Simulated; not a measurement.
# AlH₄ (doublet): from Hartree-Fock to the top rungs at distance H2–H3 = 1.391 Å, 6-31G

Aim: climb from Hartree-Fock through coupled cluster and multireference methods for AlH₄ (doublet) at one geometry and basis, and see what each rung misses.

Method: 6-31G, core rule «outside noble gas», up to 5 orbitals frozen; program: unnamed code, Gaussian basis.

The runs, in order: UHF; CCSD(T) on ROHF; CCSD(T) on UHF; BCCD(T) on ROHF; CISD; CCSDT(Q) on ROHF; CCSDT(Q) on UHF; CISDTQ; CCSDTQ on ROHF; CCSDTQ on UHF; CASSCF and MRCISD+Q, 3 electrons in 3 orbitals; CASSCF and NEVPT2, 3 electrons in 3 orbitals; CASSCF and MRCISD+Q, 7 electrons in 8 orbitals; CASSCF and NEVPT2, 7 electrons in 8 orbitals; Full CI.

27 further runs of the same task are left out: 8 for a known fault of the program, 4 for a mislabelled method, 10 that didn't finish, 5 set aside as unsound or not needed.

## (1) The system

The geometry derives from a PBE0/def2-TZVP stationary point (not a proven minimum). One bond is set to the value named and the two fragments are kept rigid.

5 atoms, charge 0, spin multiplicity 2.

Atoms are counted from 1 here; the program's logs count them from 0.

Bond lengths: Al1–H4 1.595 Å, Al1–H5 1.595 Å. Angles: H4–Al1–H5 120.0°.

In the tables R marks a restricted open-shell determinant and U an unrestricted one; 'pair' is the active space of 3 electrons in 3 orbitals; 'valence' is the active space of 7 electrons in 8 orbitals; energies count from the table's Hartree-Fock row.

## (2) UHF

Contents of in.yaml:

```yaml
crystal:
  periodic: [false, false, false]
  atoms:
    - {symbol: Al, position_ang: [-0.039585, 0.000430, -0.131990]}
    - {symbol: H, position_ang: [0.469004, 0.002085, 1.986550]}
    - {symbol: H, position_ang: [-0.920837, -0.017349, 1.933222]}
    - {symbol: H, position_ang: [0.753583, 1.383593, -0.188019]}
    - {symbol: H, position_ang: [0.757894, -1.379846, -0.198512]}
basis:
  gaussian: {orbitals: 6-31G}
magnetization: {spin_polarized: true, initial_magnetization: 1}
hamiltonian: {xc: hf}
output: {orbitals: {seedname: orbitals}}
```

Launch:

```bash
$ dft run in.yaml --threads 1 --pin off --events-out ev --progress --plain --max-ram 2393MiB
```

The program printed:

```text
Functional definition: HF
  name "HF"
  cite "Fock, Z. Phys. 61, 126 (1930) doi:10.1007/BF01340294"
  parent pbe
  exchange = exact_x
  correlation = 0
266 factors; integrals over basis functions are off by at most 6.2e-4 eV
mean field evaluation 1: about -6639.6083 eV, gradient 5.1e0 eV
mean field evaluation 2: about -6639.6117 eV, gradient 5.2e0 eV
mean field evaluation 4: about -6640.0906 eV, gradient 9.7e-1 eV
mean field evaluation 8: about -6640.2690 eV, gradient 1.6e-1 eV
mean field -6640.27001018 eV, -244.0254219375 hartree, gradient 2.5e-5 eV, S^2 0.966341; 0 other end points of the search recorded, 0 dependent functions left out
reference -6640.27001018 eV, -244.0254219375 hartree; 9, 8 occupied and 12, 13 virtual orbitals, 266 factors
Total energy: -6640.27001018 eV, -244.0254219375 hartree
```

Run time: 0.12 s. Hardware: 1 thread of Arm Neoverse V1, shared host.

From the report: ⟨S²⟩ of the determinant 0.966 (pure doublet: 0.75).

## (3) CCSD(T) on ROHF

in.yaml: that of step 2 with these lines changed.

```diff
@@ -10,4 +10,4 @@
   gaussian: {orbitals: 6-31G}
-magnetization: {spin_polarized: true, initial_magnetization: 1}
-hamiltonian: {xc: hf}
-output: {orbitals: {seedname: orbitals}}
+magnetization: {spin_polarized: false, initial_magnetization: 1}
+correlation: {method: ccsd_t, electrons: outside_noble_gas}
+output: {forces: true}
```

Same command.

The program printed, cut to the lines that bear on the results:

```text
Functional definition: HF
  name "HF"
  cite "Fock, Z. Phys. 61, 126 (1930) doi:10.1007/BF01340294"
  parent pbe
[...]
266 factors; integrals over basis functions are off by at most 6.2e-4 eV
[...]
mean field -6640.03731665 eV, -244.0168706080 hartree, gradient 2.6e-6 eV, S^2 0.750000; 2 other end points of the search recorded, 0 dependent functions left out
[...]
determinant -6640.03731665 eV, -244.0168706080 hartree, with singles and doubles -6642.53678171 eV, -244.1087242548 hartree
determinant -6637.11197732 eV, -243.9093663704 hartree, with singles and doubles -6639.78613272 eV, -244.0076397688 hartree
5 core orbitals not correlated: weight in the atoms' cores, before any rotation towards them, 1.000 or more for the frozen orbitals, at most 0.000 for the correlated occupied ones
reference -6640.03731665 eV, -244.0168706080 hartree; 4, 3 occupied and 12, 13 virtual orbitals, 266 factors
second order -1.59523231 eV of doubles, -0.02445278 eV of singles
cycle   1  -2.49915150 eV  change    3.1e-4 eV  update   8.8e-4
[...]
cycle  10  -2.49906755 eV  change   -1.5e-6 eV  update   5.8e-7
perturbative correction -0.03786702 eV, -0.0013915871 hartree
[...]
Total energy: -6642.57425121 eV, -244.1101012336 hartree
Atom 0 at    -0.039585     0.000430    -0.131990 Å, force    -0.272651    -0.012086     0.825794 eV/Å
Atom 1 at     0.469004     0.002085     1.986550 Å, force    -2.364047    -0.036060    -0.007473 eV/Å
Atom 2 at    -0.920837    -0.017349     1.933222 Å, force     2.606386     0.044290    -0.612663 eV/Å
Atom 3 at     0.753583     1.383593    -0.188019 Å, force     0.012990     0.440381    -0.099625 eV/Å
Atom 4 at     0.757894    -1.379846    -0.198512 Å, force     0.017322    -0.436524    -0.106033 eV/Å
Dipole moment:    -0.171009     0.000692     0.016219 e Å
```

It took 0.63 s on 1 thread of Arm Neoverse V1, shared host.

From the report: correlation -2.5369 eV; T1 0.021; largest double amplitude 0.10.

## (4) CCSD(T) on UHF

in.yaml: that of step 3 with these lines changed.

```diff
@@ -10,3 +10,3 @@
   gaussian: {orbitals: 6-31G}
-magnetization: {spin_polarized: false, initial_magnetization: 1}
+magnetization: {spin_polarized: true, initial_magnetization: 1}
 correlation: {method: ccsd_t, electrons: outside_noble_gas}
```

The command is unchanged.

The program printed, cut to the lines that bear on the results:

```text
Functional definition: HF
  name "HF"
  cite "Fock, Z. Phys. 61, 126 (1930) doi:10.1007/BF01340294"
  parent pbe
[...]
266 factors; integrals over basis functions are off by at most 6.2e-4 eV
[...]
mean field -6640.27001018 eV, -244.0254219375 hartree, gradient 8.2e-6 eV, S^2 0.966341; 1 other end points of the search recorded, 0 dependent functions left out
determinant -6640.27001018 eV, -244.0254219375 hartree, with singles and doubles -6642.51417853 eV, -244.1078936031 hartree
determinant -6637.10984254 eV, -243.9092879185 hartree, with singles and doubles -6639.56907168 eV, -243.9996629225 hartree
5 core orbitals not correlated: weight in the atoms' cores, before any rotation towards them, 1.000 or more for the frozen orbitals, at most 0.000 for the correlated occupied ones
reference -6640.27001018 eV, -244.0254219375 hartree; 4, 3 occupied and 12, 13 virtual orbitals, 266 factors
second order -1.27950310 eV of doubles, -0.00000000 eV of singles
cycle   1  -2.24598124 eV  change   -1.8e-3 eV  update   3.4e-3
[...]
cycle  12  -2.25391904 eV  change    2.5e-6 eV  update   9.4e-7
perturbative correction -0.04101990 eV, -0.0015074537 hartree
[...]
Total energy: -6642.56494913 eV, -244.1097593882 hartree
Atom 0 at    -0.039585     0.000430    -0.131990 Å, force    -0.280638    -0.012107     0.811244 eV/Å
Atom 1 at     0.469004     0.002085     1.986550 Å, force    -2.446780    -0.037170    -0.009733 eV/Å
Atom 2 at    -0.920837    -0.017349     1.933222 Å, force     2.692859     0.045451    -0.607195 eV/Å
Atom 3 at     0.753583     1.383593    -0.188019 Å, force     0.015138     0.437618    -0.093916 eV/Å
Atom 4 at     0.757894    -1.379846    -0.198512 Å, force     0.019421    -0.433792    -0.100400 eV/Å
Dipole moment:    -0.170007     0.000689     0.022211 e Å
```

It took 0.63 s on 1 thread of Arm Neoverse V1, shared host.

From the report: ⟨S²⟩ of the determinant 0.966 (pure doublet: 0.75); correlation -2.2949 eV; T1 0.063; largest double amplitude 0.07.

## (5) BCCD(T) on ROHF

in.yaml: that of step 4 with these lines changed.

```diff
@@ -10,4 +10,3 @@
   gaussian: {orbitals: 6-31G}
-magnetization: {spin_polarized: true, initial_magnetization: 1}
-correlation: {method: ccsd_t, electrons: outside_noble_gas}
-output: {forces: true}
+magnetization: {spin_polarized: false, initial_magnetization: 1}
+correlation: {method: bccd_t, electrons: outside_noble_gas}
```

Launched as before.

The program printed, cut to the lines that bear on the results:

```text
Functional definition: HF
  name "HF"
  cite "Fock, Z. Phys. 61, 126 (1930) doi:10.1007/BF01340294"
  parent pbe
[...]
266 factors; integrals over basis functions are off by at most 6.2e-4 eV
[...]
mean field -6640.03731665 eV, -244.0168706080 hartree, gradient 2.6e-6 eV, S^2 0.750000; 2 other end points of the search recorded, 0 dependent functions left out
[...]
determinant -6640.03731665 eV, -244.0168706080 hartree, with singles and doubles -6642.53678171 eV, -244.1087242548 hartree
determinant -6637.11197732 eV, -243.9093663704 hartree, with singles and doubles -6639.78613272 eV, -244.0076397688 hartree
5 core orbitals not correlated: weight in the atoms' cores, before any rotation towards them, 1.000 or more for the frozen orbitals, at most 0.000 for the correlated occupied ones
reference -6640.03731665 eV, -244.0168706080 hartree; 4, 3 occupied and 12, 13 virtual orbitals, 266 factors
second order -1.59523231 eV of doubles, -0.02445278 eV of singles
cycle   1  -2.50174309 eV  change   -2.3e-3 eV  update   5.4e-3
[...]
cycle  10  -2.49796536 eV  change   -3.2e-6 eV  update   6.6e-6
perturbative correction -0.03799129 eV, -0.0013961541 hartree
Total energy: -6642.57327330 eV, -244.1100652957 hartree
```

It took 0.45 s on 1 thread of Arm Neoverse V1, shared host.

From the report: correlation -2.5360 eV; largest double amplitude 0.10.

## (6) CISD

in.yaml: that of step 5 with these lines changed.

```diff
@@ -11,2 +11,2 @@
 magnetization: {spin_polarized: false, initial_magnetization: 1}
-correlation: {method: bccd_t, electrons: outside_noble_gas}
+correlation: {active_space: {ras: {orbitals: [3, 1, 12], electrons: 7, max_holes: 2, max_particles: 2}, fixed_orbitals: true}}
```

Same command.

The program printed:

```text
Functional definition: HF
  name "HF"
  cite "Fock, Z. Phys. 61, 126 (1930) doi:10.1007/BF01340294"
  parent pbe
  exchange = exact_x
  correlation = 0
266 factors; integrals over basis functions are off by at most 6.2e-4 eV
mean field evaluation 1: about -6639.6113 eV, gradient 6.7e0 eV
mean field evaluation 2: about -6639.6145 eV, gradient 6.7e0 eV
mean field evaluation 4: about -6640.0292 eV, gradient 3.7e-1 eV
mean field evaluation 8: about -6640.0373 eV, gradient 1.8e-2 eV
mean field evaluation 16: about -6640.0206 eV, gradient 7.2e-1 eV
mean field -6640.03731665 eV, -244.0168706080 hartree, gradient 2.6e-6 eV, S^2 0.750000; 1 other end points of the search recorded, 0 dependent functions left out
reference -6640.03731665 eV, -244.0168706080 hartree; 9, 8 occupied and 12, 13 virtual orbitals, 266 factors
state -6642.41890257 eV, -244.1043922761 hartree
Total energy: -6642.41890257 eV, -244.1043922761 hartree
```

Wall time 0.24 s (1 thread of Arm Neoverse V1, shared host).

From the report: 3,616 determinants.

## (7) CCSDT(Q) on ROHF

in.yaml: that of step 6 with these lines changed.

```diff
@@ -11,2 +11,2 @@
 magnetization: {spin_polarized: false, initial_magnetization: 1}
-correlation: {active_space: {ras: {orbitals: [3, 1, 12], electrons: 7, max_holes: 2, max_particles: 2}, fixed_orbitals: true}}
+correlation: {method: ccsdt_q, electrons: outside_noble_gas}
```

The command is unchanged.

The program printed, cut to the lines that bear on the results:

```text
Functional definition: HF
  name "HF"
  cite "Fock, Z. Phys. 61, 126 (1930) doi:10.1007/BF01340294"
  parent pbe
[...]
467 factors; integrals over basis functions are off by at most 5.2e-8 eV
[...]
mean field -6640.03743166 eV, -244.0168748344 hartree, gradient 2.2e-6 eV, S^2 0.750000; 2 other end points of the search recorded, 0 dependent functions left out
[...]
determinant -6640.03743166 eV, -244.0168748344 hartree, with singles and doubles -6642.53690038 eV, -244.1087286159 hartree
determinant -6637.11213843 eV, -243.9093722911 hartree, with singles and doubles -6639.78630048 eV, -244.0076459338 hartree
5 core orbitals not correlated: weight in the atoms' cores, before any rotation towards them, 1.000 or more for the frozen orbitals, at most 0.000 for the correlated occupied ones
reference -6640.03743166 eV, -244.0168748344 hartree; 4, 3 occupied and 12, 13 virtual orbitals, 467 factors
second order -1.59526403 eV of doubles, -0.02445380 eV of singles
cycle   1  -2.12799378 eV  change   -5.1e-1 eV  update   8.0e-2
[...]
cycle  16  -2.55578029 eV  change   -5.9e-7 eV  update   7.1e-7
perturbative correction -0.00098040 eV, -0.0000360292 hartree
Total energy: -6642.59419235 eV, -244.1108340569 hartree
```

It took 1.3 s on 1 thread of Arm Neoverse V1, shared host.

From the report: correlation -2.5568 eV; T1 0.021; largest double amplitude 0.10.

## (8) CCSDT(Q) on UHF

in.yaml: that of step 7 with these lines changed.

```diff
@@ -10,3 +10,3 @@
   gaussian: {orbitals: 6-31G}
-magnetization: {spin_polarized: false, initial_magnetization: 1}
+magnetization: {spin_polarized: true, initial_magnetization: 1}
 correlation: {method: ccsdt_q, electrons: outside_noble_gas}
```

The command is unchanged.

The program printed, cut to the lines that bear on the results:

```text
Functional definition: HF
  name "HF"
  cite "Fock, Z. Phys. 61, 126 (1930) doi:10.1007/BF01340294"
  parent pbe
[...]
467 factors; integrals over basis functions are off by at most 5.2e-8 eV
[...]
mean field -6640.27013884 eV, -244.0254266654 hartree, gradient 9.2e-6 eV, S^2 0.966354; 1 other end points of the search recorded, 0 dependent functions left out
determinant -6640.27013884 eV, -244.0254266654 hartree, with singles and doubles -6642.51429506 eV, -244.1078978857 hartree
determinant -6637.10999545 eV, -243.9092935380 hartree, with singles and doubles -6639.56922213 eV, -243.9996684514 hartree
5 core orbitals not correlated: weight in the atoms' cores, before any rotation towards them, 1.000 or more for the frozen orbitals, at most 0.000 for the correlated occupied ones
reference -6640.27013884 eV, -244.0254266654 hartree; 4, 3 occupied and 12, 13 virtual orbitals, 467 factors
second order -1.27951346 eV of doubles, -0.00000000 eV of singles
cycle   1  -1.68602468 eV  change   -4.1e-1 eV  update   7.6e-2
[...]
cycle  19  -2.32220222 eV  change    4.5e-7 eV  update   4.2e-7
perturbative correction -0.00155901 eV, -0.0000572924 hartree
Total energy: -6642.59390006 eV, -244.1108233154 hartree
```

Wall time 1.3 s (1 thread of Arm Neoverse V1, shared host).

From the report: ⟨S²⟩ of the determinant 0.966 (pure doublet: 0.75); correlation -2.3238 eV; T1 0.066; largest double amplitude 0.08.

## (9) CISDTQ

in.yaml: that of step 8 with these lines changed.

```diff
@@ -10,3 +10,3 @@
   gaussian: {orbitals: 6-31G}
-magnetization: {spin_polarized: true, initial_magnetization: 1}
-correlation: {method: ccsdt_q, electrons: outside_noble_gas}
+magnetization: {spin_polarized: false, initial_magnetization: 1}
+correlation: {active_space: {ras: {orbitals: [3, 1, 12], electrons: 7, max_holes: 4, max_particles: 4}, fixed_orbitals: true}}
```

Same command.

The program printed:

```text
Functional definition: HF
  name "HF"
  cite "Fock, Z. Phys. 61, 126 (1930) doi:10.1007/BF01340294"
  parent pbe
  exchange = exact_x
  correlation = 0
266 factors; integrals over basis functions are off by at most 6.2e-4 eV
mean field evaluation 1: about -6639.6113 eV, gradient 6.7e0 eV
mean field evaluation 2: about -6639.6145 eV, gradient 6.7e0 eV
mean field evaluation 4: about -6640.0292 eV, gradient 3.7e-1 eV
mean field evaluation 8: about -6640.0373 eV, gradient 1.8e-2 eV
mean field evaluation 16: about -6640.0206 eV, gradient 7.2e-1 eV
mean field -6640.03731665 eV, -244.0168706080 hartree, gradient 2.6e-6 eV, S^2 0.750000; 1 other end points of the search recorded, 0 dependent functions left out
reference -6640.03731665 eV, -244.0168706080 hartree; 9, 8 occupied and 12, 13 virtual orbitals, 266 factors
state -6642.59060337 eV, -244.1107021643 hartree
Total energy: -6642.59060337 eV, -244.1107021643 hartree
```

Run time: 1.3 s. Hardware: 1 thread of Arm Neoverse V1, shared host.

From the report: 209,952 determinants.

## (10) CCSDTQ on ROHF

in.yaml: that of step 9 with these lines changed.

```diff
@@ -11,2 +11,2 @@
 magnetization: {spin_polarized: false, initial_magnetization: 1}
-correlation: {active_space: {ras: {orbitals: [3, 1, 12], electrons: 7, max_holes: 4, max_particles: 4}, fixed_orbitals: true}}
+correlation: {method: ccsdtq, electrons: outside_noble_gas}
```

The command is unchanged.

The program printed, cut to the lines that bear on the results:

```text
Functional definition: HF
  name "HF"
  cite "Fock, Z. Phys. 61, 126 (1930) doi:10.1007/BF01340294"
  parent pbe
[...]
467 factors; integrals over basis functions are off by at most 5.2e-8 eV
[...]
mean field -6640.03743166 eV, -244.0168748344 hartree, gradient 2.2e-6 eV, S^2 0.750000; 2 other end points of the search recorded, 0 dependent functions left out
[...]
determinant -6640.03743166 eV, -244.0168748344 hartree, with singles and doubles -6642.53690038 eV, -244.1087286159 hartree
determinant -6637.11213843 eV, -243.9093722911 hartree, with singles and doubles -6639.78630048 eV, -244.0076459338 hartree
5 core orbitals not correlated: weight in the atoms' cores, before any rotation towards them, 1.000 or more for the frozen orbitals, at most 0.000 for the correlated occupied ones
reference -6640.03743166 eV, -244.0168748344 hartree; 4, 3 occupied and 12, 13 virtual orbitals, 467 factors
second order -1.59526403 eV of doubles, -0.02445380 eV of singles
cycle   1  -2.12799378 eV  change   -5.1e-1 eV  update   8.0e-2
[...]
cycle  17  -2.55715296 eV  change   -4.0e-7 eV  update   5.7e-7
Total energy: -6642.59458462 eV, -244.1108484725 hartree
```

Run time: 12 s. Hardware: 1 thread of Arm Neoverse V1, shared host.

From the report: correlation -2.5572 eV; T1 0.021; largest double amplitude 0.10.

## (11) CCSDTQ on UHF

in.yaml: that of step 10 with these lines changed.

```diff
@@ -10,3 +10,3 @@
   gaussian: {orbitals: 6-31G}
-magnetization: {spin_polarized: false, initial_magnetization: 1}
+magnetization: {spin_polarized: true, initial_magnetization: 1}
 correlation: {method: ccsdtq, electrons: outside_noble_gas}
```

Launched as before.

The program printed, cut to the lines that bear on the results:

```text
Functional definition: HF
  name "HF"
  cite "Fock, Z. Phys. 61, 126 (1930) doi:10.1007/BF01340294"
  parent pbe
[...]
467 factors; integrals over basis functions are off by at most 5.2e-8 eV
[...]
mean field -6640.27013884 eV, -244.0254266654 hartree, gradient 9.2e-6 eV, S^2 0.966354; 1 other end points of the search recorded, 0 dependent functions left out
determinant -6640.27013884 eV, -244.0254266654 hartree, with singles and doubles -6642.51429506 eV, -244.1078978857 hartree
determinant -6637.10999545 eV, -243.9092935380 hartree, with singles and doubles -6639.56922213 eV, -243.9996684514 hartree
5 core orbitals not correlated: weight in the atoms' cores, before any rotation towards them, 1.000 or more for the frozen orbitals, at most 0.000 for the correlated occupied ones
reference -6640.27013884 eV, -244.0254266654 hartree; 4, 3 occupied and 12, 13 virtual orbitals, 467 factors
second order -1.27951346 eV of doubles, -0.00000000 eV of singles
cycle   1  -1.68602468 eV  change   -4.1e-1 eV  update   7.6e-2
[...]
cycle  20  -2.32449480 eV  change    3.7e-7 eV  update   2.8e-7
Total energy: -6642.59463363 eV, -244.1108502736 hartree
```

Run time: 13 s. Hardware: 1 thread of Arm Neoverse V1, shared host.

From the report: ⟨S²⟩ of the determinant 0.966 (pure doublet: 0.75); correlation -2.3245 eV; T1 0.066; largest double amplitude 0.08.

## (12) CASSCF and MRCISD+Q, 3 electrons in 3 orbitals

in.yaml: that of step 11 with these lines changed.

```diff
@@ -10,3 +10,3 @@
   gaussian: {orbitals: 6-31G}
-magnetization: {spin_polarized: true, initial_magnetization: 1}
-correlation: {method: ccsdtq, electrons: outside_noble_gas}
+magnetization: {spin_polarized: false, initial_magnetization: 1}
+correlation: {method: fic_mrcisd_q, electrons: outside_noble_gas, active_space: {window: {electrons: 3, orbitals: 3}}}
```

The command is unchanged.

The program printed, cut to the lines that bear on the results:

```text
Functional definition: HF
  name "HF"
  cite "Fock, Z. Phys. 61, 126 (1930) doi:10.1007/BF01340294"
  parent pbe
[...]
266 factors; integrals over basis functions are off by at most 6.2e-4 eV
[...]
mean field -6640.03731665 eV, -244.0168706080 hartree, gradient 2.6e-6 eV, S^2 0.750000; 1 other end points of the search recorded, 0 dependent functions left out
reference -6640.03731665 eV, -244.0168706080 hartree; 9, 8 occupied and 12, 13 virtual orbitals, 266 factors
state -6641.07171092 eV, -244.0548838963 hartree
contracted CI cycle   1: correlation 0.00000000 eV, 0.0000000000 hartree, residual 7.31e0 eV
contracted CI cycle   2: correlation -1.32272483 eV, -0.0486092411 hartree, residual 1.47e0 eV
contracted CI cycle   3: correlation -1.38684303 eV, -0.0509655412 hartree, residual 4.95e-1 eV
contracted CI cycle   4: correlation -1.39314471 eV, -0.0511971238 hartree, residual 1.35e-1 eV
[...]
contracted CI cycle   7: correlation -2.00151486 eV, -0.0735543143 hartree, residual 1.38e-2 eV
contracted CI cycle   8: correlation -2.00152051 eV, -0.0735545222 hartree, residual 6.23e-3 eV
contracted CI cycle   9: correlation -2.00152167 eV, -0.0735545647 hartree, residual 2.91e-3 eV
contracted CI cycle  10: correlation -2.00152189 eV, -0.0735545727 hartree, residual 1.41e-3 eV
contracted CI cycle  11: correlation -2.00152194 eV, -0.0735545747 hartree, residual 6.33e-4 eV
state -6640.46957662 eV, -244.0327558689 hartree; corrected -6642.65502962 eV, -244.1130697852 hartree
state -6640.46957662 eV, -244.0327558689 hartree; corrected -6642.65502962 eV, -244.1130697852 hartree
the orbitals are reached from a further start. From the first start the search ends at -6641.07171069 eV, -244.0548838877 hartree
WARN: the results are in doubt because another end's mean lies 0.602 eV lower, and its corrected mean 0.120 eV higher
Total energy: -6642.65502962 eV, -244.1130697852 hartree
In doubt: another end's mean lies 0.602 eV lower, and its corrected mean 0.120 eV higher
```

Run time: 0.39 s. Hardware: 1 thread of Arm Neoverse V1, shared host.

From the report: 9 determinants; active occupations 1.97, 1.00, 0.03. The program marks this result as in doubt; its last lines say why.

(Continued in part 2 of 2.)
